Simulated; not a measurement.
**H3S+ (singlet): correlated methods under varied settings at distance S1–H2 = 1.682 Å**

What do other methods and options give for H3S+ (singlet) at this geometry, and how long do they take?

Program: an electronic-structure code, Gaussian basis. Level of theory: the settings change from run to run. These are calculated values, not measurements.

13 further runs of the same task are left out: 12 that didn't finish, 1 set aside as unsound or not needed.

## (1) The geometry

The geometry derives from a PBE0/def2-TZVP stationary point (not a proven minimum). One bond is set to the value named and the two fragments are kept rigid.

4 atoms, charge 1, spin multiplicity 1.

Atoms are counted from 1 here; the program's logs count them from 0.

Bond lengths: S1–H3 1.357 Å, S1–H4 1.357 Å. Angles: H3–S1–H4 94.1°.

## (2) HF/cc-pVDZ

in.yaml reads:

```yaml
crystal:
  periodic: [false, false, false]
  atoms:
    - {symbol: S, position_ang: [-0.007490, -0.000077, -0.067487]}
    - {symbol: H, position_ang: [1.409154, 0.014985, 0.839165]}
    - {symbol: H, position_ang: [-0.596038, 0.987378, 0.653926]}
    - {symbol: H, position_ang: [-0.574857, -0.999910, 0.653846]}
basis:
  gaussian: {orbitals: cc-pVDZ}
total_charge: 1
magnetization: {spin_polarized: false}
hamiltonian: {xc: hf}
output: {forces: true, orbitals: {seedname: orbitals}}
```

Command:

```sh
> dft run in.yaml --threads 1 --pin off --events-out ev --progress --plain --max-ram 2393MiB
```

The log of the run:

```text
Functional definition: HF
  name "HF"
  cite "Fock, Z. Phys. 61, 126 (1930) doi:10.1007/BF01340294"
  parent pbe
  exchange = exact_x
  correlation = 0
326 factors; integrals over basis functions are off by at most 8.6e-4 eV
mean field evaluation 1: about -10854.5832 eV, gradient 1.6e1 eV
mean field evaluation 2: about -10854.5861 eV, gradient 1.6e1 eV
mean field evaluation 4: about -10855.6635 eV, gradient 1.4e0 eV
mean field evaluation 8: about -10855.6774 eV, gradient 1.2e-3 eV
mean field -10855.67740201 eV, -398.9387862814 hartree, gradient 1.9e-5 eV, S^2 0.000000; 0 other end points of the search recorded, 0 dependent functions left out
the calculation of the forces begins
reference -10855.67740201 eV, -398.9387862814 hartree; 9, 9 occupied and 24, 24 virtual orbitals, 326 factors
Total energy: -10855.67740201 eV, -398.9387862814 hartree
Atom 0 at    -0.007490    -0.000077    -0.067487 Å, force     3.404810     0.036176     2.806262 eV/Å
Atom 1 at     1.409154     0.014985     0.839165 Å, force    -3.573888    -0.037995    -2.376518 eV/Å
Atom 2 at    -0.596038     0.987378     0.653926 Å, force     0.085301    -0.070551    -0.214875 eV/Å
Atom 3 at    -0.574857    -0.999910     0.653846 Å, force     0.083777     0.072370    -0.214870 eV/Å
Dipole moment:     0.091472     0.000957     0.435805 e Å
```

Run time: 0.62 s. Hardware: 1 thread of AMD EPYC, shared host.

## (3) NEVPT2(2,2)/cc-pVDZ

in.yaml, as its differences from that of step 2:

```diff
@@ -10,4 +10,3 @@
 total_charge: 1
-magnetization: {spin_polarized: false}
-hamiltonian: {xc: hf}
-output: {forces: true, orbitals: {seedname: orbitals}}
+correlation: {method: sc_nevpt2, electrons: valence, active_space: {window: {electrons: 2, orbitals: 2}, states: [{multiplicity: 1, weights: [1, 1]}], root: 0}}
+output: {forces: true}
```

Same command.

The log of the run (excerpt; [...] marks lines left out):

```text
Functional definition: HF
  name "HF"
  cite "Fock, Z. Phys. 61, 126 (1930) doi:10.1007/BF01340294"
  parent pbe
[...]
625 factors; integrals over basis functions are off by at most 1.6e-7 eV
[...]
mean field -10855.67741154 eV, -398.9387866315 hartree, gradient 2.3e-6 eV, S^2 0.000000; 0 other end points of the search recorded, 0 dependent functions left out
reference -10855.67741154 eV, -398.9387866315 hartree; 9, 9 occupied and 24, 24 virtual orbitals, 625 factors
state -10855.45101777 eV, -398.9304668141 hartree
state -10847.53370037 eV, -398.6395107663 hartree
state -10855.45101777 eV, -398.9304668141 hartree; corrected -10859.79072791 eV, -399.0899482202 hartree
state -10847.53370037 eV, -398.6395107663 hartree; corrected -10851.87016707 eV, -398.7988729780 hartree
[...]
Total energy: -10859.79072791 eV, -399.0899482202 hartree
Atom 0 at    -0.007490    -0.000077    -0.067487 Å, force     3.388439     0.036035     1.969154 eV/Å
Atom 1 at     1.409154     0.014985     0.839165 Å, force    -3.317966    -0.035278    -2.104263 eV/Å
Atom 2 at    -0.596038     0.987378     0.653926 Å, force    -0.035693     0.042477     0.067556 eV/Å
Atom 3 at    -0.574857    -0.999910     0.653846 Å, force    -0.034780    -0.043234     0.067552 eV/Å
Dipole moment:     0.078675     0.000821     0.427502 e Å
```

Wall time 2.5 s (1 thread of AMD EPYC, shared host).

From the report: 4 determinants; active occupations (of the averaged states) 1.50, 0.50.

## (4) CCSD on UHF/def2-TZVP

in.yaml reads:

```yaml
crystal:
  periodic: [false, false, false]
  atoms:
    - {symbol: S, position_ang: [-0.007490, -0.000077, -0.067487]}
    - {symbol: H, position_ang: [1.409154, 0.014985, 0.839165]}
    - {symbol: H, position_ang: [-0.596038, 0.987378, 0.653926]}
    - {symbol: H, position_ang: [-0.574857, -0.999910, 0.653846]}
basis:
  gaussian: {orbitals: def2-TZVP}
total_charge: 1
magnetization: {spin_polarized: true, initial_magnetization: 0}
hamiltonian: {pseudopotentials: {relativity: scalar}}
correlation: {method: ccsd, electrons: outside_noble_gas, diis_vectors: 4}
```

Same command.

The log of the run (excerpt; [...] marks lines left out):

```text
Functional definition: HF
  name "HF"
  cite "Fock, Z. Phys. 61, 126 (1930) doi:10.1007/BF01340294"
  parent pbe
[...]
372 factors; integrals over basis functions are off by at most 9.1e-4 eV
[...]
mean field -10882.26868590 eV, -399.9159979402 hartree, gradient 2.5e-6 eV, S^2 0.000000; 0 other end points of the search recorded, 0 dependent functions left out
5 core orbitals not correlated: weight in the atoms' cores, before any rotation towards them, 1.000 or more for the frozen orbitals, at most 0.000 for the correlated occupied ones
reference -10882.26868590 eV, -399.9159979402 hartree; 4, 4 occupied and 46, 46 virtual orbitals, 372 factors
second order -4.93623600 eV of doubles, -0.00000000 eV of singles
cycle   1  -5.51276702 eV  change   -5.8e-1 eV  update   5.8e-2
[...]
cycle   9  -5.75725766 eV  change    2.4e-6 eV  update   7.8e-6
Total energy: -10888.02594355 eV, -400.1275732566 hartree
Relativity: scalar
```

Wall time 2.7 s (1 thread of AMD EPYC, shared host).

From the report: ⟨S²⟩ of the determinant 0.000 (pure singlet: 0.00); correlation -5.7573 eV; T1 0.012; largest double amplitude 0.07.

## (5) MP2 on UHF/6-31++G**

in.yaml, as its differences from that of step 4:

```diff
@@ -8,6 +8,6 @@
 basis:
-  gaussian: {orbitals: def2-TZVP}
+  gaussian: {orbitals: "6-31++G**"}
 total_charge: 1
 magnetization: {spin_polarized: true, initial_magnetization: 0}
-hamiltonian: {pseudopotentials: {relativity: scalar}}
-correlation: {method: ccsd, electrons: outside_noble_gas, diis_vectors: 4}
+correlation: {method: mp2, electrons: outside_noble_gas}
+scf: {lower_state_search: light}
```

Same command.

The log of the run:

```text
Functional definition: HF
  name "HF"
  cite "Fock, Z. Phys. 61, 126 (1930) doi:10.1007/BF01340294"
  parent pbe
  exchange = exact_x
  correlation = 0
368 factors; integrals over basis functions are off by at most 6.6e-4 eV
mean field evaluation 1: about -10853.7406 eV, gradient 1.2e1 eV
mean field evaluation 2: about -10853.7666 eV, gradient 1.2e1 eV
mean field evaluation 4: about -10855.0265 eV, gradient 1.0e0 eV
mean field evaluation 8: about -10855.0414 eV, gradient 2.6e-4 eV
mean field -10855.04137008 eV, -398.9154125391 hartree, gradient 8.7e-7 eV, S^2 0.000000; 0 other end points of the search recorded, 0 dependent functions left out
5 core orbitals not correlated: weight in the atoms' cores, before any rotation towards them, 1.000 or more for the frozen orbitals, at most 0.000 for the correlated occupied ones
reference -10855.04137008 eV, -398.9154125391 hartree; 4, 4 occupied and 32, 32 virtual orbitals, 368 factors
second order -3.90776347 eV of doubles, -0.00000000 eV of singles
Total energy: -10858.94913355 eV, -399.0590201977 hartree
```

Wall time 0.86 s (1 thread of AMD EPYC, shared host).

From the report: ⟨S²⟩ of the determinant 0.000 (pure singlet: 0.00).

## (6) CCSDT on UHF/cc-pVDZ

in.yaml, as its differences from that of step 5:

```diff
@@ -8,6 +8,6 @@
 basis:
-  gaussian: {orbitals: "6-31++G**"}
+  gaussian: {orbitals: cc-pVDZ}
 total_charge: 1
 magnetization: {spin_polarized: true, initial_magnetization: 0}
-correlation: {method: mp2, electrons: outside_noble_gas}
-scf: {lower_state_search: light}
+correlation: {method: ccsdt, electrons: outside_noble_gas, diis_vectors: 12}
+scf: {omitted_lower_state_checks: [cluster_reference]}
```

Same command.

The log of the run (excerpt; [...] marks lines left out):

```text
Functional definition: HF
  name "HF"
  cite "Fock, Z. Phys. 61, 126 (1930) doi:10.1007/BF01340294"
  parent pbe
[...]
625 factors; integrals over basis functions are off by at most 1.6e-7 eV
[...]
mean field -10855.67741154 eV, -398.9387866315 hartree, gradient 9.0e-6 eV, S^2 0.000000; 0 other end points of the search recorded, 0 dependent functions left out
5 core orbitals not correlated: weight in the atoms' cores, before any rotation towards them, 1.000 or more for the frozen orbitals, at most 0.000 for the correlated occupied ones
reference -10855.67741154 eV, -398.9387866315 hartree; 4, 4 occupied and 24, 24 virtual orbitals, 625 factors
second order -4.09707867 eV of doubles, -0.00000000 eV of singles
cycle   1  -4.63380892 eV  change   -5.4e-1 eV  update   6.1e-2
[...]
cycle  12  -4.99448084 eV  change   -3.6e-7 eV  update   3.9e-7
Total energy: -10860.67189238 eV, -399.1223304171 hartree
Checks for a lower state left out: cluster_reference
```

Run time: 5.5 s. Hardware: 1 thread of AMD EPYC, shared host.

From the report: ⟨S²⟩ of the determinant 0.000 (pure singlet: 0.00); correlation -4.9945 eV; T1 0.011; largest double amplitude 0.08.

## (7) CCSDT on UHF/6-31G*

in.yaml, as its differences from that of step 6:

```diff
@@ -8,6 +8,6 @@
 basis:
-  gaussian: {orbitals: cc-pVDZ}
+  gaussian: {orbitals: "6-31G*"}
 total_charge: 1
 magnetization: {spin_polarized: true, initial_magnetization: 0}
-correlation: {method: ccsdt, electrons: outside_noble_gas, diis_vectors: 12}
-scf: {omitted_lower_state_checks: [cluster_reference]}
+correlation: {method: ccsdt, electrons: all, diis_vectors: 4}
+output: {forces: true}
```

Same command.

The log of the run (excerpt; [...] marks lines left out):

```text
Functional definition: HF
  name "HF"
  cite "Fock, Z. Phys. 61, 126 (1930) doi:10.1007/BF01340294"
  parent pbe
[...]
449 factors; integrals over basis functions are off by at most 1.3e-7 eV
[...]
mean field -10854.68902366 eV, -398.9024640471 hartree, gradient 2.8e-6 eV, S^2 0.000000; 0 other end points of the search recorded, 0 dependent functions left out
reference -10854.68902366 eV, -398.9024640471 hartree; 9, 9 occupied and 16, 16 virtual orbitals, 449 factors
second order -3.77603898 eV of doubles, -0.00000000 eV of singles
cycle   1  -4.27635863 eV  change   -5.0e-1 eV  update   6.1e-2
[...]
cycle  12  -4.63795705 eV  change   -2.5e-7 eV  update   4.1e-7
[...]
Total energy: -10859.32698071 eV, -399.0729058248 hartree
Atom 0 at    -0.007490    -0.000077    -0.067487 Å, force     2.814834     0.029924     1.902330 eV/Å
Atom 1 at     1.409154     0.014985     0.839165 Å, force    -2.918780    -0.031035    -1.840367 eV/Å
Atom 2 at    -0.596038     0.987378     0.653926 Å, force     0.051970     0.000819    -0.030981 eV/Å
Atom 3 at    -0.574857    -0.999910     0.653846 Å, force     0.051976     0.000291    -0.030982 eV/Å
Dipole moment:     0.045058     0.000464     0.403558 e Å
```

Run time: 90 s. Hardware: 1 thread of AMD EPYC, shared host; peak memory 0.74 GiB.

From the report: ⟨S²⟩ of the determinant 0.000 (pure singlet: 0.00); correlation -4.6380 eV; T1 0.007; largest double amplitude 0.09.

## (8) The runs in one table

Where basis and cores are those of an earlier RCCSDTQ/cc-pVDZ run (-10860.6796 eV), and the state is the same kind, the miss against it is given.

```csv
level,correlated,functions,energy (eV),from RCCSDTQ (meV),time
HF/cc-pVDZ,,33,-10855.6774,5002.2,0.62 s
"NEVPT2(2,2)/cc-pVDZ (lowest root of an average)",valence,33,-10859.7907,,2.5 s
CCSD on UHF/def2-TZVP (relativity set),outside noble gas,55,-10888.0259,,2.7 s
MP2 on UHF/6-31++G**,outside noble gas,41,-10858.9491,,0.86 s
CCSDT on UHF/cc-pVDZ,outside noble gas,33,-10860.6719,7.7,5.5 s
CCSDT on UHF/6-31G*,all,25,-10859.3270,,90 s
```

## (9) What came out

| quantity | value |
| --- | --- |
| runs | 6 |
| quickest | HF/cc-pVDZ, 0.62 s |
| slowest | CCSDT on UHF/6-31G*, 90 s |

**Reading.** Total energies in different bases, with other cores or another treatment of relativity can't be set against each other. CCSDT on UHF/6-31G* took 145 times as long as HF/cc-pVDZ; the jobs differ in more than the method. Hartree-Fock, CASSCF and CASCI lack dynamic correlation by design.
